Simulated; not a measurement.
According to PBE (plane waves, PAW), KNbO3 in the cubic perovskite structure (Pm-3m) relaxes to a = 4.026 Å. K has 12 nearest neighbours from 2.85 Å (cuboctahedral); Nb has 6 nearest neighbours from 2.01 Å (octahedral). Against the elements it lies at -2495 meV/atom, with no fitted shifts.

The Kohn–Sham gap is 1.53 eV (indirect). The valence maximum lies at R and the conduction minimum at Γ. The screened hybrid HSE06 puts the gap at 2.75 eV. Gap from PBE with spin–orbit coupling: 1.49 eV.

An equation-of-state fit gives a bulk modulus of 175 GPa. The relaxed-ion elastic constants in GPa are C11 = 380, C12 = 73.6, C44 = 93.0. The elastic constants imply a Debye temperature near 698 K. Perturbation theory gives ε∞ = 6.46. Born charges are K +1.14, Nb +9.67, O -3.60 e. The phonon dispersion is unstable, down to 243i cm⁻¹. Without the LO–TO term the highest mode at Γ lies at 465 cm^-1. Bader charges are K +0.82, Nb +2.75, O -1.19 e.

Measured, for comparison: a (Å) 4.020 [high temperature; as given in Yubo Zhang, Jianwei Sun, John P. Perdew et al., Physical review. B. (2017), arXiv:1702.04817] against 4.026. The calculation is for a static lattice.

This is a known high-temperature phase of the composition, computed here at zero pressure and temperature. Symmetry was held in the PBE relaxation. No spin polarisation was allowed. The references are the lowest solids computed at this level, not always the standard phases (solids in place of the gases). Spin–orbit coupling is left out wherever it is not named.

Potentials: the later of the program's two PAW sets.
